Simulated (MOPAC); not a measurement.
MOPAC input (PM7):

```
PM7 FORCE THERMO(298,298) PRECISE LET CHARGE=-1 GEO-OK AUX(PRECISION=9) THREADS=1
CHO

O     0.01330766 1    0.00621742 1    0.60151060 1
C    -0.01994549 1    0.12769551 1   -0.61566846 1
H     0.01508959 1   -0.87159587 1   -1.15120561 1
```

Output:

```
 *******************************************************************************
 **                                                                           **
 **                              MOPAC v23.2.5                                **
 **                                                                           **
 *******************************************************************************
 ** MOPAC's Digital Object Identifier: https://doi.org/10.5281/zenodo.6511958 **
 **                                                                           **
 ** Please cite the open-source release paper for use of this MOPAC version:  **
 ** J. E. Moussa and J. J. P. Stewart (2026)                                  **
 ** MOPAC: An open-source semiempirical molecular orbital program             **
 ** J. Open Source Softw., 11(119), 8025, https://doi.org/10.21105/joss.08025 **
 *******************************************************************************

                              PM7 CALCULATION RESULTS

 *******************************************************************************
 *  PM7        - The PM7 Hamiltonian to be used
 *  GEO-OK     - OVERRIDE INTERATOMIC DISTANCE AND OTHER SAFETY CHECKS
 *
 *
 *
 *                 CHARGE ON SYSTEM = -1
 *
 *
 *
 *  LET        - OVERRIDE SOME SAFETY CHECKS
 *  PRECISE    - TIGHTER CRITERIA TO BE USED
 *  FORCE      - FORCE CALCULATION SPECIFIED
 *  AUX        - OUTPUT AUXILIARY INFORMATION
 *  THERMO     - THERMODYNAMIC QUANTITIES TO BE CALCULATED
 *******************************************************************************
PM7 FORCE THERMO(298,298) PRECISE LET CHARGE=-1 GEO-OK AUX(PRECISION=9) THREADS=1
 CHO

   ATOM   CHEMICAL          X               Y               Z
  NUMBER   SYMBOL      (ANGSTROMS)     (ANGSTROMS)     (ANGSTROMS)

     1       O          0.01330766  *   0.00621742  *   0.60151060  *
     2       C         -0.01994549  *   0.12769551  *  -0.61566846  *
     3       H          0.01508959  *  -0.87159587  *  -1.15120561  *

          CARTESIAN COORDINATES

    NO.       ATOM           X           Y           Z

     1         O          0.0133      0.0062      0.6015
     2         C         -0.0199      0.1277     -0.6157
     3         H          0.0151     -0.8716     -1.1512

 General Reference for PM7:
 "Optimization of Parameters for Semiempirical Methods VI: More Modifications to the
 NDDO Approximations and Re-optimization of Parameters", J. J. P. Stewart, J. Mol. Mod., 1:32, 19 (2013)
 https://link.springer.com/article/10.1007/s00894-012-1667-x

           Empirical Formula: C H O  =     3 atoms

      MOLECULAR POINT GROUP   :   Cs

      RHF CALCULATION, NO. OF DOUBLY OCCUPIED LEVELS = 6

          HEAT OF FORMATION =      -0.152375 KCALS/MOLE

          CARTESIAN COORDINATE DERIVATIVES

   NUMBER  ATOM         X            Y            Z

     1       O     -0.006910     0.010003     0.000000
     2       C      0.021702    -0.002216     0.000000
     3       H     -0.014792    -0.007787     0.000000

 DIPOLE           X         Y         Z       TOTAL
 POINT-CHG.    -1.524    -0.729     0.000     1.689
 HYBRID        -1.297     1.642     0.000     2.092
 SUM           -2.821     0.913     0.000     2.965

          GRADIENT NORM =   0.03005

          MOLECULAR WEIGHT =   29.02

          ROTATIONAL CONSTANTS IN CM(-1)

          A =   17.86300224   B =    1.44767910   C =    1.33914980

           PRINCIPAL MOMENTS OF INERTIA IN UNITS OF 10**(-40)*GRAM-CM**2

          A =        1.5671   B =       19.3363   C =       20.9034

          ORIENTATION OF MOLECULE IN FORCE CALCULATION

    NO.       ATOM         X         Y         Z

     1          O      -0.5640   -0.0364    0.0000
     2          C       0.6597   -0.0364    0.0000
     3          H       1.0922    1.0122   -0.0000

    FIRST DERIVATIVES WILL BE USED IN THE CALCULATION OF SECOND DERIVATIVES

    FOR POINT-GROUP Cs   THERE ARE   2 UNIQUE SYMMETRY FUNCTIONS.

(To convert to Hartree/Bohr^2, multiply by (10^(-21) x N x a0^2)/(4.184 x 627.51) =  0.0642)

           FORCE MATRIX IN MILLIDYNES/ANGSTROM

                  O  1       C  2       H  3
 ------------------------------------------
     O    1  12.406832
     C    2  11.689118  12.712083
     H    3   1.182605   2.637286   3.167966

          HEAT OF FORMATION =      -0.152375 KCALS/MOLE

          ZERO POINT ENERGY       7.610 KCAL/MOL

           NORMAL COORDINATE ANALYSIS (Total motion = 1 Angstrom)

   Root No.       1         2         3

                 1 A'      2 A'      3 A'

                1261.1    1722.6    2339.9

   x  O    1   -0.0288   -0.4039   -0.0124
   y  O    1   -0.0492    0.0007   -0.0063
   z  O    1    0.0000   -0.0000    0.0000
   x  C    2   -0.0257    0.5371   -0.0211
   y  C    2    0.0958   -0.0058   -0.0594
   z  C    2   -0.0000    0.0000    0.0000
   x  H    3    0.7626    0.0108    0.4486
   y  H    3   -0.3611    0.0580    0.8068
   z  H    3    0.0000   -0.0000   -0.0000

           MASS-WEIGHTED COORDINATE ANALYSIS (NORMAL COORDINATES)

   Root No.       1         2         3

                 1 A'      2 A'      3 A'

                1261.1    1722.6    2339.9

   x  O    1   -0.1221   -0.6553   -0.0520
   y  O    1   -0.2089    0.0011   -0.0262
   z  O    1    0.0000   -0.0000    0.0000
   x  C    2   -0.0945    0.7550   -0.0768
   y  C    2    0.3525   -0.0082   -0.2157
   z  C    2   -0.0000    0.0000    0.0000
   x  H    3    0.8125    0.0044    0.4722
   y  H    3   -0.3847    0.0236    0.8492
   z  H    3    0.0000   -0.0000   -0.0000

          DESCRIPTION OF VIBRATIONS

 VIBRATION          1    1A'         ATOM PAIR     ENERGY CONTRIBUTION    RADIAL
 FREQUENCY          1261.08         C 2 -- H 3         +94.9% ( 94.8%)      8.2%
 TRANSITION DIPOLE   0.8653         O 1 -- C 2          +5.1% ( 21.9%)      0.2%
 TRAVEL (Ang.)       0.2402
 REDUCED MASS        0.9264
 EFFECTIVE MASS      2.3398
 FORCE CONSTANT      0.8680

 VIBRATION          2    2A'         ATOM PAIR     ENERGY CONTRIBUTION    RADIAL
 FREQUENCY          1722.65         O 1 -- C 2         +75.1% (100.0%)    100.0%
 TRANSITION DIPOLE   3.9932         C 2 -- H 3         +24.9% ( 57.5%)     11.7%
 TRAVEL (Ang.)       0.0756
 REDUCED MASS        6.8527
 EFFECTIVE MASS     13.6471
 FORCE CONSTANT     11.9813

 VIBRATION          3    3A'         ATOM PAIR     ENERGY CONTRIBUTION    RADIAL
 FREQUENCY          2339.86         C 2 -- H 3         +99.6% ( 99.7%)     99.3%
 TRANSITION DIPOLE   1.8211         O 1 -- C 2          +0.4% (  6.6%)      1.7%
 TRAVEL (Ang.)       0.1759
 REDUCED MASS        0.9317
 EFFECTIVE MASS      1.3129
 FORCE CONSTANT      3.0055

      SYMMETRY NUMBER FOR POINT-GROUP Cs  =  1

          SYSTEM IS A GROUND STATE

 CHO

          MOLECULE IS NOT LINEAR

          THERE ARE  3 GENUINE VIBRATIONS IN THIS SYSTEM
          THIS THERMODYNAMICS CALCULATION IS LIMITED TO
          MOLECULES WHICH HAVE NO INTERNAL ROTATIONS

                    CALCULATED THERMODYNAMIC PROPERTIES
                                          *
   TEMP. (K)   PARTITION FUNCTION   H.O.F.    ENTHALPY  HEAT CAPACITY ENTROPY
                                   KCAL/MOL   CAL/MOLE    CAL/K/MOL  CAL/K/MOL

 298.00  VIB.     0.1003D+01                     9.4844     0.2046     0.0369
         ROT.     0.8978D+03                   888.2803     2.9808    16.4937
         INT.     0.9001D+03                   897.7647     3.1854    16.5305
         TRA.     0.1511D+27                  1480.4672     4.9680    36.0278
         TOT.                       -0.152    2378.2319     8.1534    52.5583

   *: NOTE: HEATS OF FORMATION ARE RELATIVE TO THE
            ELEMENTS IN THEIR STANDARD STATE AT 298K
              (=  Standard Enthalpy of Formation).

            Hvib:  Zero-point energy is not included.
                   frequencies of less than zero cm-1 are not included.
            Hrot = (3/2)RT
            Htra = (3/2)RT + pV = (5/2)RT

            Heat capacity is Cp, not Cv

          For more information, see: HTTP://OpenMOPAC.net/Manual/thermochemistry.html

           FORCE CONSTANT IN CARTESIAN COORDINATES (Millidynes/A)

    ATOM   CHEMICAL       X               Y               Z
   NUMBER   SYMBOL  FORCE CONSTANT  FORCE CONSTANT  FORCE CONSTANT

      1       O       12.373644        0.690848       -0.000764
      2       C       12.298889        3.205303        0.002280
      3       H        1.348602        2.485340       -0.000820

 **********************
 *                    *
 * JOB ENDED NORMALLY *
 *                    *
 **********************

 == MOPAC DONE ==
```

The dipole moment of an ion depends on the origin.
